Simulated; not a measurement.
# H₂S (triplet): one geometry, many settings at distance H1–H2 along a hydrogen transfer = 1.279 Å

What do other methods and options give for H₂S (triplet) at this geometry, and how long do they take?

Program: an electronic-structure code, Gaussian basis. Level of theory: the settings change from run to run. These are calculated values, not measurements.

3 further runs of the same task are left out: 3 that didn't finish.

## (1) The system

The geometry derives from fragments relaxed apart (PBE0/def2-TZVP) and kept rigid, so it is no stationary point. A hydrogen atom is moved between rigid fragments.

3 atoms, charge 0, spin multiplicity 3.

Atoms are counted from 1 here; the program's logs count them from 0.

Bond lengths: H2–S3 1.469 Å.

## (2) CASCI(2,6)/def2-mTZVP

in.yaml reads:

```yaml
crystal:
  periodic: [false, false, false]
  atoms:
    - {symbol: H, position_ang: [0.000000, 0.000000, -1.342333]}
    - {symbol: H, position_ang: [0.000000, 0.000000, -0.063333]}
    - {symbol: S, position_ang: [0.000000, 0.000000, 1.405667]}
basis:
  gaussian: {orbitals: def2-mTZVP}
magnetization: {spin_polarized: false, initial_magnetization: 2}
correlation: {active_space: {window: {electrons: 2, orbitals: 6}, fixed_orbitals: true}}
accuracy: high
```

Command:

```bash
dft run in.yaml --threads 1 --pin off --events-out ev --progress --plain --max-ram 2393MiB
```

What it wrote:

```text
Functional definition: HF
  name "HF"
  cite "Fock, Z. Phys. 61, 126 (1930) doi:10.1007/BF01340294"
  parent pbe
  exchange = exact_x
  correlation = 0
429 factors; integrals over basis functions are off by at most 3.4e-9 eV
mean field evaluation 1: about -10844.7564 eV, gradient 7.5e0 eV
mean field evaluation 2: about -10844.7572 eV, gradient 7.5e0 eV
mean field evaluation 4: about -10845.4260 eV, gradient 1.5e0 eV
mean field evaluation 8: about -10845.4874 eV, gradient 1.6e-4 eV
mean field evaluation 16: about -10843.4564 eV, gradient 4.3e-1 eV
mean field evaluation 32: about -10845.4874 eV, gradient 3.6e-8 eV
mean field -10845.48744746 eV, -398.5643123587 hartree, gradient 4.3e-8 eV, S^2 2.000000; 5 other end points of the search recorded, 0 dependent functions left out
reference -10845.48744746 eV, -398.5643123587 hartree; 10, 8 occupied and 18, 20 virtual orbitals, 429 factors
state -10845.49101273 eV, -398.5644433800 hartree
Total energy: -10845.49101273 eV, -398.5644433800 hartree
```

Wall time 0.24 s (1 thread of Arm Neoverse V1, shared host).

From the report: 16 determinants; active occupations 1.00, 1.00, 0.00, 0.00, 0.00, 0.00.

## (3) HF/6-31G

in.yaml reads:

```yaml
crystal:
  periodic: [false, false, false]
  atoms:
    - {symbol: H, position_ang: [0.000000, 0.000000, -1.342333]}
    - {symbol: H, position_ang: [0.000000, 0.000000, -0.063333]}
    - {symbol: S, position_ang: [0.000000, 0.000000, 1.405667]}
basis:
  gaussian: {orbitals: 6-31G}
magnetization: {spin_polarized: true, initial_magnetization: 2}
hamiltonian: {xc: hf}
output: {forces: true, orbitals: {seedname: orbitals}}
```

The command is unchanged.

What it wrote, cut to the lines that bear on the results:

```text
Functional definition: HF
  name "HF"
  cite "Fock, Z. Phys. 61, 126 (1930) doi:10.1007/BF01340294"
  parent pbe
[...]
204 factors; integrals over basis functions are off by at most 5.2e-4 eV
[...]
mean field -10844.58612194 eV, -398.5311892569 hartree, gradient 2.9e-5 eV, S^2 2.043209; 0 other end points of the search recorded, 0 dependent functions left out
[...]
reference -10844.58612194 eV, -398.5311892569 hartree; 10, 8 occupied and 7, 9 virtual orbitals, 204 factors
Total energy: -10844.58612194 eV, -398.5311892569 hartree
Atom 0 at     0.000000     0.000000    -1.342333 Å, force    -0.000000    -0.000000     0.089536 eV/Å
Atom 1 at     0.000000     0.000000    -0.063333 Å, force    -0.000000    -0.000000     0.183705 eV/Å
Atom 2 at     0.000000     0.000000     1.405667 Å, force     0.000000    -0.000000    -0.273241 eV/Å
Dipole moment:    -0.000000     0.000000    -0.252492 e Å
```

Wall time 0.12 s (1 thread of Arm Neoverse V1, shared host).

From the report: ⟨S²⟩ of the determinant 2.043 (pure triplet: 2.00).

## (4) NEVPT4(SD)(8,5)/6-31G

in.yaml reads:

```yaml
crystal:
  periodic: [false, false, false]
  atoms:
    - {symbol: H, position_ang: [0.000000, 0.000000, -1.342333]}
    - {symbol: H, position_ang: [0.000000, 0.000000, -0.063333]}
    - {symbol: S, position_ang: [0.000000, 0.000000, 1.405667]}
basis:
  gaussian: {orbitals: 6-31G}
magnetization: {spin_polarized: false, initial_magnetization: 2}
correlation: {method: fic_nevpt4_sd, electrons: all, active_space: {window: {electrons: 8, orbitals: 5}, states: [{multiplicity: 3, weights: [1, 1, 1, 1]}], root: 0}}
```

Same command.

What it wrote, cut to the lines that bear on the results:

```text
Functional definition: HF
  name "HF"
  cite "Fock, Z. Phys. 61, 126 (1930) doi:10.1007/BF01340294"
  parent pbe
[...]
324 factors; integrals over basis functions are off by at most 5.7e-8 eV
[...]
mean field -10844.39761005 eV, -398.5242615727 hartree, gradient 1.9e-6 eV, S^2 2.000000; 5 other end points of the search recorded, 0 dependent functions left out
reference -10844.39761005 eV, -398.5242615727 hartree; 10, 8 occupied and 7, 9 virtual orbitals, 324 factors
state -10844.08051586 eV, -398.5126085762 hartree
state -10844.08051586 eV, -398.5126085762 hartree
state -10841.07398059 eV, -398.4021204427 hartree
state -10839.19071378 eV, -398.3329116640 hartree
state -10844.08051586 eV, -398.5126085762 hartree; corrected -10846.03635393 eV, -398.5844842993 hartree
state -10844.08051586 eV, -398.5126085762 hartree; corrected -10846.03635393 eV, -398.5844842993 hartree
state -10841.07398059 eV, -398.4021204427 hartree; corrected -10843.90710158 eV, -398.5062357190 hartree
state -10839.19071378 eV, -398.3329116640 hartree; corrected -10841.33895475 eV, -398.4118580637 hartree
Total energy: -10846.03635393 eV, -398.5844842993 hartree
```

It took 0.84 s on 1 thread of Arm Neoverse V1, shared host.

From the report: 6 determinants; active occupations (of the averaged states) 2.00, 1.75, 1.50, 1.50, 1.25.

## (5) MRCISD+Q(2,6)/6-31G*

in.yaml reads:

```yaml
crystal:
  periodic: [false, false, false]
  atoms:
    - {symbol: H, position_ang: [0.000000, 0.000000, -1.342333]}
    - {symbol: H, position_ang: [0.000000, 0.000000, -0.063333]}
    - {symbol: S, position_ang: [0.000000, 0.000000, 1.405667]}
basis:
  gaussian: {orbitals: "6-31G*"}
magnetization: {spin_polarized: false, initial_magnetization: 2}
correlation: {method: fic_mrcisd_q, electrons: all, active_space: {window: {electrons: 2, orbitals: 6}}}
accuracy: high
```

Same command.

What it wrote, cut to the lines that bear on the results:

```text
Functional definition: HF
  name "HF"
  cite "Fock, Z. Phys. 61, 126 (1930) doi:10.1007/BF01340294"
  parent pbe
[...]
365 factors; integrals over basis functions are off by at most 3.5e-9 eV
[...]
mean field -10844.79972960 eV, -398.5390391937 hartree, gradient 2.9e-8 eV, S^2 2.000000; 5 other end points of the search recorded, 0 dependent functions left out
reference -10844.79972960 eV, -398.5390391937 hartree; 10, 8 occupied and 13, 15 virtual orbitals, 365 factors
state -10844.82761051 eV, -398.5400637981 hartree
contracted CI cycle   1: correlation 0.00000000 eV, 0.0000000000 hartree, residual 1.79e1 eV
contracted CI cycle   2: correlation -3.45915218 eV, -0.1271214978 hartree, residual 3.07e0 eV
contracted CI cycle   3: correlation -3.62294628 eV, -0.1331408200 hartree, residual 9.84e-1 eV
[...]
contracted CI cycle   7: correlation -3.64353726 eV, -0.1338975246 hartree, residual 1.24e-2 eV
contracted CI cycle   8: correlation -3.64353965 eV, -0.1338976126 hartree, residual 3.63e-3 eV
contracted CI cycle   9: correlation -3.64353985 eV, -0.1338976199 hartree, residual 1.14e-3 eV
contracted CI cycle  10: correlation -3.64353987 eV, -0.1338976207 hartree, residual 3.70e-4 eV
contracted CI cycle  11: correlation -3.64353988 eV, -0.1338976208 hartree, residual 1.30e-4 eV
contracted CI cycle  12: correlation -3.64353988 eV, -0.1338976208 hartree, residual 4.65e-5 eV
contracted CI cycle  13: correlation -3.64353988 eV, -0.1338976208 hartree, residual 1.40e-5 eV
contracted CI cycle  14: correlation -3.64353988 eV, -0.1338976208 hartree, residual 3.74e-6 eV
contracted CI cycle  15: correlation -3.64353988 eV, -0.1338976208 hartree, residual 1.10e-6 eV
state -10844.82761051 eV, -398.5400637981 hartree; corrected -10848.72545892 eV, -398.6833070850 hartree
Total energy: -10848.72545892 eV, -398.6833070850 hartree
```

It took 2.4 s on 1 thread of Arm Neoverse V1, shared host.

From the report: 18 determinants; active occupations 1.00, 1.00, 0.00, 0.00, 0.00, 0.00.

## (6) The runs in one table

Where basis and cores are those of an earlier FCI/6-31G run (-10846.0477 eV), and the state is the same kind, the miss against it is given.

| level | correlated | functions | energy (eV) | from FCI (meV) | time |
| --- | --- | --- | --- | --- | --- |
| CASCI(2,6)/def2-mTZVP |  | 28 | -10845.4910 |  | 0.24 s |
| HF/6-31G |  | 17 | -10844.5861 | 1461.6 | 0.12 s |
| NEVPT4(SD)(8,5)/6-31G (lowest root of an average) | all | 17 | -10846.0364 |  | 0.84 s |
| MRCISD+Q(2,6)/6-31G* | all | 23 | -10848.7255 |  | 2.4 s |

## (7) What came out

| quantity | value |
| --- | --- |
| runs | 4 |
| quickest | HF/6-31G, 0.12 s |
| slowest | MRCISD+Q(2,6)/6-31G*, 2.4 s |

In words: Total energies in different bases, with other cores or another treatment of relativity can't be set against each other. MRCISD+Q(2,6)/6-31G* took 20 times as long as HF/6-31G; the jobs differ in more than the method. Hartree-Fock, CASSCF and CASCI lack dynamic correlation by design.
